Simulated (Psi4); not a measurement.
# BH (SMILES [BH]), step by step

Aim: a structure relaxation (B3LYP-D3(BJ)/def2-SVP), then the harmonic vibrations of BH. 

The results are computed with Psi4 1.11.

**Experimental background.**

Huber and Herzberg, Constants of Diatomic Molecules quotes, for the gas: bond length 1.2324 Å; harmonic wavenumber 2366.9 cm⁻¹.

How close the calculation comes is told below.

### Step 1. The structure to begin with

BH: 2 atoms, total charge 0, spin state singlet. SMILES: `[BH]`. The bond length is the measured one. The run starts from this shape.

Bond lengths: B1–H2 1.232 Å.

### Step 2. A geometry optimisation at B3LYP-D3(BJ)/def2-SVP (density fitting) (run 1)

File run.py:

```python
import psi4

psi4.set_memory(1600000000)
psi4.set_num_threads(1)
psi4.set_output_file('psi4.out', False)

molecule = psi4.geometry("""
0 1
B      0.000000     0.000000     0.000000
H      0.000000     0.000000     1.232400
""")

psi4.set_options({
    'reference': 'rks',
    'geom_maxiter': 60,
})

energy_value, wavefunction = psi4.optimize("b3lyp-d3bj/def2-SVP", molecule=molecule, return_wfn=True)
print(f'total energy {energy_value:.8f} hartree = {energy_value * 27.211386:.5f} eV')
print(molecule.to_string(dtype='xyz', units='Angstrom'))
```

Command:

```
$ python run.py
```

psi4.out:

```text
[...]
  Running in c2v symmetry.
[...]
  Nuclear repulsion =    2.146937725860111
[...]
  Multiplicity = 1
[...]
  Nalpha       = 3
  Nbeta        = 3
[...]
    Number of basis functions: 19
[...]
   @DF-RKS iter   1:   -25.25874866455908   -3.92613e-01   8.05808e-03 DIIS/ADIIS
[...]
   @DF-RKS iter   5:   -25.26880913579989   -8.27782e-13   4.69118e-09 DIIS
[...]
    Orbital Energies [Eh]
    ---------------------
    Doubly Occupied:
       1A1    -6.848387     2A1    -0.480219     3A1    -0.236051
    Virtual:
       1B2    -0.093163     1B1    -0.093163     4A1     0.134425
       5A1     0.190191     6A1     0.281495     2B2     0.303288
       2B1     0.303288     7A1     0.621266     3B2     0.941056
       3B1     0.941056     1A2     1.036421     8A1     1.036421
       9A1     1.346512     4B2     1.728777     4B1     1.728777
      10A1     2.378974
    Final Occupation by Irrep:
[...]
  @DF-RKS Final Energy:   -25.26880913579989
   => Energetics <=
    Nuclear Repulsion Energy =              2.1204071156726125
    One-Electron Energy =                 -37.1402959350221238
    Two-Electron Energy =                  13.2180516607887579
    DFT Exchange-Correlation Energy =      -3.4664598254694847
    Empirical Dispersion Energy =          -0.0005121517696595
    VV10 Nonlocal Energy =                  0.0000000000000000
    Total Energy =                        -25.2688091357998950
[...]
 Multipole Moments:
 ------------------------------------------------------------------------------------
     Multipole            Electronic (a.u.)      Nuclear  (a.u.)        Total (a.u.)
 ------------------------------------------------------------------------------------
 L = 1.  Multiply by 2.5417464519 to convert [e a0] to [Debye]
 Dipole X            :          0.0000000            0.0000000            0.0000000
 Dipole Y            :          0.0000000            0.0000000            0.0000000
 Dipole Z            :         -0.5477852            1.1714868            0.6237017
 Magnitude           :                                                    0.6237017
[...]
  -Total Gradient:
     Atom            X                  Y                   Z
    ------   -----------------  -----------------  -----------------
       1       -0.000000000000     0.000000000000     0.000021877920
       2       -0.000000000000     0.000000000000    -0.000021737619
[...]
    Final optimized geometry and variables:
    Molecular point group: c2v
    Full point group: C_inf_v
    Geometry (in Angstrom), charge = 0, multiplicity = 1:
    B            0.000000000000     0.000000000000    -0.104649281696
    H            0.000000000000     0.000000000000     1.143170551483
[...]
```

Standard output:

```text
Optimizer: Optimization complete!
total energy -25.26880914 hartree = -687.59932 eV
2
0 1 BH
B                     0.000000000000     0.000000000000    -0.104649281696
H                     0.000000000000     0.000000000000     1.143170551483
```

Run time: 9.3 s. Hardware: 1 thread of Intel Xeon Platinum 8259CL at 2.50GHz (Skylake/Cascade Lake), shared host; peak memory 0.25 GiB.

Steps, from the record of the run:

```
step  energy from the first frame kept (eV)  largest force (eV/Å)
   0                                 0.0000                0.3049
   1                                -0.0023                0.0287
   2                                -0.0023                0.0011
```

After the run. Bond lengths: B1–H2 1.248 Å.

### Step 3. The harmonic vibrations at B3LYP-D3(BJ)/def2-SVP (density fitting) (run 2)

File calc.dat:

```
memory 1600 mb

molecule {
  0 1
  B      0.000000     0.000000    -0.001293
  H      0.000000     0.000000     1.246527
}

set {
  basis                      def2-SVP
  reference                  rks
  t                          900.0
  rotational_symmetry_number 1
}

result, w = frequency('b3lyp-d3bj2b', return_wfn=True)
```

Command:

```
$ psi4 -i calc.dat -o calc.out -n 1
```

calc.out, shortened:

```text
[...]
  Running in c2v symmetry.
[...]
  Nuclear repulsion =    2.120406832195349
[...]
  Multiplicity = 1
[...]
  Nalpha       = 3
  Nbeta        = 3
[...]
    Number of basis functions: 19
[...]
   @DF-RKS iter   1:   -25.25911962359838   -3.94494e-01   7.94499e-03 DIIS/ADIIS
[...]
  Running in cs symmetry.
[...]
   @DF-RKS iter   7:   -25.26880913592335   -2.30571e-12   3.12226e-09 DIIS
[...]
  @DF-RKS Final Energy:   -25.26880913592335
   => Energetics <=
    Nuclear Repulsion Energy =              2.1204016694379519
    One-Electron Energy =                 -37.1402859743723184
    Two-Electron Energy =                  13.2180465144676624
    DFT Exchange-Correlation Energy =      -3.4664591934125868
    Empirical Dispersion Energy =          -0.0005121520440623
    VV10 Nonlocal Energy =                  0.0000000000000000
    Total Energy =                        -25.2688091359233518
[...]
 Multipole Moments:
 ------------------------------------------------------------------------------------
     Multipole            Electronic (a.u.)      Nuclear  (a.u.)        Total (a.u.)
 ------------------------------------------------------------------------------------
 L = 1.  Multiply by 2.5417464519 to convert [e a0] to [Debye]
 Dipole X            :          0.0000000            0.0000000            0.0000000
 Dipole Y            :         -0.0012088            0.0025851            0.0013763
 Dipole Z            :         -0.5477905            1.1714870            0.6236965
 Magnitude           :                                                    0.6236981
[...]
  -Total Gradient:
     Atom            X                  Y                   Z
    ------   -----------------  -----------------  -----------------
       1        0.000000000000     0.000000045673     0.000020697380
       2        0.000000000000    -0.000000045364    -0.000020557072
[...]
  ==> Harmonic Vibrational Analysis <==
[...]
  Freq [cm^-1]                2361.0062
[...]
  IR activ [km/mol]            379.6236
[...]
  Total E_0, Enthalpy at 0 [K]                                                          -25.26343037 [Eh]
[...]
  Total H, Enthalpy at  900.00 [K]                                                      -25.25320222 [Eh]
[...]
  Total G, Gibbs energy at  900.00 [K]                                                  -25.32348439 [Eh]
[...]
```

Wall time 11 s (1 thread of Intel Xeon Platinum 8259CL at 2.50GHz (Skylake/Cascade Lake), shared host); peak memory 0.24 GiB.

### Step 4. What came out

```
                                                                            quantity             value
                               run 1, B3LYP-D3(BJ)/def2-SVP: total energy at the end      -25.26881 Eh
                                         run 1, B3LYP-D3(BJ)/def2-SVP: dipole moment            1.59 D
                                           run 1, B3LYP-D3(BJ)/def2-SVP: HOMO energy          -6.42 eV
                                           run 1, B3LYP-D3(BJ)/def2-SVP: LUMO energy          -2.54 eV
                                         run 1, B3LYP-D3(BJ)/def2-SVP: HOMO–LUMO gap           3.89 eV
                                           run 1, B3LYP-D3(BJ)/def2-SVP: bond length           1.248 Å
                                     run 1, B3LYP-D3(BJ)/def2-SVP: dispersion energy      -1.34 kJ/mol
                                   run 2, B3LYP-D3(BJ)/def2-SVP: harmonic wavenumber         2361 cm⁻¹
                                     run 2, B3LYP-D3(BJ)/def2-SVP: zero-point energy       14.1 kJ/mol
run 2, B3LYP-D3(BJ)/def2-SVP: ideal-gas entropy at 900 K (symmetry number 1 as used)  49.0 cal/(mol K)
```

**Reading.** The optimisation (run 1, B3LYP-D3(BJ)/def2-SVP) took 3 steps and changed the energy by -0.002 eV. The one mode (run 2, B3LYP-D3(BJ)/def2-SVP) is real, so the shape is a minimum at this level. The measured harmonic wavenumber is 2367 cm⁻¹ (Huber and Herzberg, Constants of Diatomic Molecules); the computed value is 6 cm⁻¹ (0.2 %) too low.
